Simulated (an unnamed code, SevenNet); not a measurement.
## How well does each level of theory give the formation enthalpy of zinc-blende ZnTe?

Reference value: -0.61 eV/atom (measured, 298 K, not corrected to a static lattice; as tabulated in Zhang et al. (2018), doi:10.1038/s41524-018-0065-z).

```
level (code)            value (eV/atom)  difference (eV/atom)
----------------------  ---------------  --------------------
SevenNet-0                       -0.491                +0.119
LDA (unnamed code)                     -0.395                +0.215
PBE (unnamed code)                     -0.468                +0.142
PBEsol (unnamed code)                  -0.403                +0.207
PBEsol-D3(BJ) (unnamed code)           -0.320                +0.290
r²SCAN (unnamed code)                  -0.568                +0.042
PBE0 (unnamed code)                    -0.627                -0.017
```

Once the reference is moved by up to 0.030 eV/atom (a margin picked here for doubts on the reference and the settings, and for temperature and zero-point motion) and values within 0.010 eV/atom count as equal, the nearest can be PBE0 (-0.017 eV/atom) or r²SCAN (+0.042 eV/atom). Among them PBEsol-D3(BJ) (+0.290 eV/atom) misses by most.

The reference isn't brought to a static lattice, while the calculations are for one, so the differences are not the levels' errors alone.  Density-functional levels without +SOC have no spin–orbit coupling, which shifts binding energies of heavy elements. r²SCAN: an element that serves as reference has a cell well above its measured volume. Each level is taken at its own relaxed cell. Cutoffs and k meshes differ between the levels. The unnamed code's density-functional and Hartree–Fock values are scalar-relativistic unless marked +SOC, with PAW data made under PBE.

Machine-learned potentials (SevenNet-0) are trained on DFT data: a solid inside that data is no test of them.

Differences are worked out from the printed values.

The unnamed code is an electronic-structure program.
